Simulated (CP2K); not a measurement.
# CH4O (SMILES CO) at SVWN5/def2-TZVP

Aim: the vertical ionisation energy of CH4O at SVWN5/def2-TZVP, from 2 runs. 

Program for the calculation: CP2K 2026.2.

2 further runs of the same task are left out: 1 that didn't finish, 1 set aside as unsound or not needed.

**Experimental background.**

NIST CCCBDB quotes, for the gas: vertical ionisation energy 10.96 eV; dipole moment 1.7 D.

How close the calculation comes is told below.

## Step 1: The system as given

CH4O has 6 atoms, charge 0, and is taken as a singlet. As SMILES, `CO`. The coordinates come from a PBE0-D4/def2-TZVP relaxation.

Bond lengths: C1–O2 1.409 Å, C1–H3 1.090 Å, C1–H4 1.097 Å, C1–H5 1.097 Å, O2–H6 0.959 Å. Angles: C1–O2–H6 108.5°, O2–C1–H3 107.0°, O2–C1–H4 112.4°, O2–C1–H5 112.4°, H3–C1–H4 108.1°, H3–C1–H5 108.1°, H4–C1–H5 108.6°.

## Step 2: A single-point energy at SVWN5/def2-TZVP

Contents of run.inp:

```
&GLOBAL
   PROJECT_NAME run
   RUN_TYPE ENERGY
   PRINT_LEVEL MEDIUM
&END GLOBAL

&FORCE_EVAL
   METHOD QUICKSTEP
   &DFT
      BASIS_SET_FILE_NAME ./def2_tzvp.basis
      POTENTIAL_FILE_NAME POTENTIAL
      CHARGE 0
      MULTIPLICITY 1
      # Quickstep
      &QS
         METHOD GAPW
         EPS_DEFAULT 1.0E-10
      &END QS
      &MGRID
         CUTOFF 280
         REL_CUTOFF 50
         NGRIDS 4
      &END MGRID
      &POISSON
         PERIODIC NONE
         POISSON_SOLVER MULTIPOLE
      &END POISSON
      &SCF
         SCF_GUESS ATOMIC
         EPS_SCF 1.0E-07
         MAX_SCF 150
         ADDED_MOS 3
         &DIAGONALIZATION
            ALGORITHM STANDARD
         &END DIAGONALIZATION
         &MIXING
            METHOD DIRECT_P_MIXING
            ALPHA 0.4
         &END MIXING
      &END SCF
      # functional
      &XC
         &XC_FUNCTIONAL
            &LDA_X
            &END LDA_X
            &LDA_C_VWN
            &END LDA_C_VWN
         &END XC_FUNCTIONAL
      &END XC
      # extra output
      &PRINT
         &MOMENTS
            PERIODIC F
            REFERENCE COM
            MAX_MOMENT 1
         &END MOMENTS
         &MO ON
            ENERGIES T
            OCCUPATION_NUMBERS T
            NDIGITS 6
            &EACH
               QS_SCF 0
            &END EACH
            ADD_LAST NUMERIC
         &END MO
         &LOWDIN ON
         &END LOWDIN
         &HIRSHFELD OFF
         &END HIRSHFELD
      &END PRINT
   &END DFT
   # atoms, cell and kinds
   &SUBSYS
      &CELL
         ABC [angstrom] 8.7 9 9.2
         PERIODIC NONE
      &END CELL
      &COORD
         C     -0.088400    -0.207400    -0.275700
         O     -0.165000     0.316500     1.030100
         H     -0.864700    -0.968400    -0.360900
         H      0.878800    -0.683600    -0.479200
         H     -0.272700     0.554400    -1.043400
         H      0.512100     0.988500     1.129100
      &END COORD
      &TOPOLOGY
         &CENTER_COORDINATES
         &END CENTER_COORDINATES
      &END TOPOLOGY
      &KIND C
         BASIS_SET def2-TZVP
         POTENTIAL ALL
         LEBEDEV_GRID 194
         RADIAL_GRID 100
      &END KIND
      &KIND O
         BASIS_SET def2-TZVP
         POTENTIAL ALL
         LEBEDEV_GRID 194
         RADIAL_GRID 100
      &END KIND
      &KIND H
         BASIS_SET def2-TZVP
         POTENTIAL ALL
         LEBEDEV_GRID 194
         RADIAL_GRID 100
      &END KIND
   &END SUBSYS
&END FORCE_EVAL
```

Command:

```console
OMP_NUM_THREADS=1 cp2k.psmp run.inp > run.out
```

Log:

```text
CP2K| version string:                                       CP2K version 2026.2
[...]
 GLOBAL| Method name                                                        CP2K
[...]
 GLOBAL| Run type                                                         ENERGY
[...]
 DFT| Spin restricted Kohn-Sham (RKS) calculation                            RKS
 DFT| Multiplicity                                                             1
[...]
 DFT| Charge                                                                   0
[...]
 FUNCTIONAL| LDA_X:
[...]
 FUNCTIONAL| LDA_C_VWN:
[...]
 QS| Method:                                                                GAPW
[...]
 QS| Density cutoff [a.u.]:                                                140.0
[...]
 QS| Relative density cutoff [a.u.]:                                        25.0
[...]
                             - Atoms:                                          6
[...]
                             - Spherical basis functions:                     86
[...]
 Number of electrons:                                                         18
[...]
     1 P_Mix/Diag. 0.40E+00    0.4     0.25282708      -114.9973827099 -1.15E+02
[...]
    13 DIIS/Diag.  0.58E-06    0.4     0.00000010      -114.8366653660 -3.27E-13
  *** SCF run converged in    13 steps ***
[...]
  Overlap energy of the core charge distribution:               0.00000239118664
  Self energy of the core charge distribution:               -107.66476268239731
  Core Hamiltonian energy:                                    -11.61921385671453
  Hartree energy:                                              31.84192765104516
  Exchange-correlation energy:                                 -6.06609598942459
[...]
                     Mulliken Population Analysis
 #  Atom  Element  Kind  Atomic population                           Net charge
       1     C        1          6.312508                             -0.312508
       2     O        2          8.428524                             -0.428524
       3     H        3          0.844971                              0.155029
       4     H        3          0.863330                              0.136670
       5     H        3          0.862945                              0.137055
       6     H        3          0.687721                              0.312279
 # Total charge                             18.000000                 -0.000000
[...]
  Dipole moment [Debye]
    X=  0.1144575E+01 Y=  0.5588396E+00 Z= -0.1096575E+01  Total=      1.6807235
 ENERGY| Total FORCE_EVAL ( QS ) energy [hartree]           -114.836665365966510
[...]
```

It took 6.3 s on 1 thread of Arm Neoverse V1, shared host; peak memory 0.43 GiB.

## Step 3: The doublet cation, same level

Contents of run.inp:

```
&FORCE_EVAL
  METHOD Quickstep
  &DFT
    BASIS_SET_FILE_NAME ./def2_tzvp.basis
    POTENTIAL_FILE_NAME POTENTIAL
    CHARGE 1
    MULTIPLICITY 2
    SPIN_POLARIZED T
    ! Quickstep
    &QS
      METHOD GAPW
      EPS_DEFAULT 1.0E-10
    &END QS
    ! plane-wave cutoff in Ry
    &MGRID
      CUTOFF 280
      REL_CUTOFF 50
      NGRIDS 4
    &END MGRID
    &POISSON
      PERIODIC NONE
      POISSON_SOLVER MULTIPOLE
    &END POISSON
    &SCF
      SCF_GUESS ATOMIC
      EPS_SCF 1.0E-06
      MAX_SCF 40
      &OT
        MINIMIZER DIIS
        PRECONDITIONER FULL_ALL
      &END OT
      &OUTER_SCF
        EPS_SCF 1.0E-06
        MAX_SCF 5
      &END OUTER_SCF
    &END SCF
    ! exchange and correlation
    &XC
      &XC_FUNCTIONAL
        &LDA_X
        &END LDA_X
        &LDA_C_VWN
        &END LDA_C_VWN
      &END XC_FUNCTIONAL
    &END XC
    ! extra output
    &PRINT
      &MOMENTS
        PERIODIC F
        REFERENCE COM
        MAX_MOMENT 1
      &END MOMENTS
      &MO_CUBES
        NLUMO 1
        NHOMO -1
        WRITE_CUBE F
      &END MO_CUBES
      &LOWDIN ON
      &END LOWDIN
      &HIRSHFELD OFF
      &END HIRSHFELD
    &END PRINT
  &END DFT
  &SUBSYS
    ! box in angstrom
    &CELL
      ABC 8.7 9 9.2
      PERIODIC NONE
    &END CELL
    &COORD
      UNIT bohr
      C     -0.1670518    -0.3919292    -0.5209975
      O     -0.3118048     0.5980983     1.9466069
      H     -1.6340462    -1.8300108    -0.6820022
      H      1.6606913    -1.2918168    -0.9055568
      H     -0.5153283     1.0476642    -1.9717402
      H      0.9677287     1.8679943     2.1336898
    &END COORD
    &TOPOLOGY
      &CENTER_COORDINATES
      &END CENTER_COORDINATES
    &END TOPOLOGY
    &KIND C
      BASIS_SET def2-TZVP
      POTENTIAL ALL
      LEBEDEV_GRID 194
      RADIAL_GRID 100
    &END KIND
    &KIND O
      BASIS_SET def2-TZVP
      POTENTIAL ALL
      LEBEDEV_GRID 194
      RADIAL_GRID 100
    &END KIND
    &KIND H
      BASIS_SET def2-TZVP
      POTENTIAL ALL
      LEBEDEV_GRID 194
      RADIAL_GRID 100
    &END KIND
  &END SUBSYS
&END FORCE_EVAL
&GLOBAL
  PROJECT run
  RUN_TYPE ENERGY
  PRINT_LEVEL MEDIUM
&END GLOBAL
```

Command:

```console
OMP_NUM_THREADS=1 cp2k.psmp run.inp > run.out
```

Log, shortened:

```text
CP2K| version string:                                       CP2K version 2026.2
[...]
 GLOBAL| Method name                                                        CP2K
[...]
 GLOBAL| Run type                                                         ENERGY
[...]
 DFT| Spin unrestricted (spin-polarized) Kohn-Sham calculation               UKS
 DFT| Multiplicity                                                             2
[...]
 DFT| Charge                                                                   1
[...]
 FUNCTIONAL| LDA_X:
[...]
 FUNCTIONAL| LDA_C_VWN:
[...]
 QS| Method:                                                                GAPW
[...]
 QS| Density cutoff [a.u.]:                                                140.0
[...]
 QS| Relative density cutoff [a.u.]:                                        25.0
[...]
                             - Atoms:                                          6
[...]
                             - Spherical basis functions:                     86
[...]
 Number of electrons:                                                          9
[...]
     1 OT DIIS     0.15E+00    0.7     0.41179059       -94.9630164617 -9.50E+01
[...]
    12 OT DIIS     0.15E+00    0.8     0.00000067      -114.4387860828 -1.15E-09
  *** SCF run converged in    12 steps ***
[...]
  Overlap energy of the core charge distribution:               0.00000239118670
  Self energy of the core charge distribution:               -107.66476268239731
  Core Hamiltonian energy:                                    -12.07227649919042
  Hartree energy:                                              32.43778859492343
  Exchange-correlation energy:                                 -5.73078182203592
[...]
                     Mulliken Population Analysis
 #  Atom  Element  Kind  Atomic population (alpha,beta) Net charge  Spin moment
       1     C        1         3.207014     3.090921    -0.297935     0.116093
       2     O        2         4.329982     3.661602     0.008416     0.668380
       3     H        3         0.367504     0.372975     0.259521    -0.005471
       4     H        3         0.403181     0.286792     0.310026     0.116389
       5     H        3         0.403196     0.286180     0.310624     0.117016
[...]
  Dipole moment [Debye]
    X=  0.1561557E+01 Y=  0.6501665E+00 Z= -0.1750131E+01  Total=      2.4339544
[...]
 HOMO - LUMO gap [eV] :    1.142545
 ENERGY| Total FORCE_EVAL ( QS ) energy [hartree]           -114.438786082813778
[...]
```

It took 44 s on 1 thread of Arm Neoverse V1, shared host; peak memory 0.46 GiB.

## Step 4: Results

Level: SVWN5/def2-TZVP.

| quantity | value |
| --- | --- |
| singlet CH4O: total energy | -114.83667 Eh |
| singlet CH4O: dipole moment | 1.68 D |
| singlet CH4O: HOMO energy | -6.26 eV |
| singlet CH4O: LUMO energy | 0.12 eV |
| singlet CH4O: HOMO–LUMO gap | 6.38 eV |
| doublet cation: total energy | -114.43879 Eh |
| doublet cation: HOMO energy (highest over α and β) | -16.51 eV |
| doublet cation: LUMO energy (lowest over α and β) | -15.37 eV |
| doublet cation: ⟨S²⟩ | 0.752 |
| vertical ionisation energy (to the doublet cation) | 10.827 eV |

**Reading.** The vertical ionisation energy comes to 10.83 eV (1045 kJ/mol). −ε(HOMO) before ionisation, 6.26 eV, is 4.57 eV below this ionisation energy. The measured vertical value is 10.96 eV (NIST CCCBDB): this level is 0.13 eV (1.2 %) too low. At SVWN5/def2-TZVP: Experiment gives 1.70 D for the dipole moment (NIST CCCBDB), so the computed value is 0.02 D (1.1 %) too low.
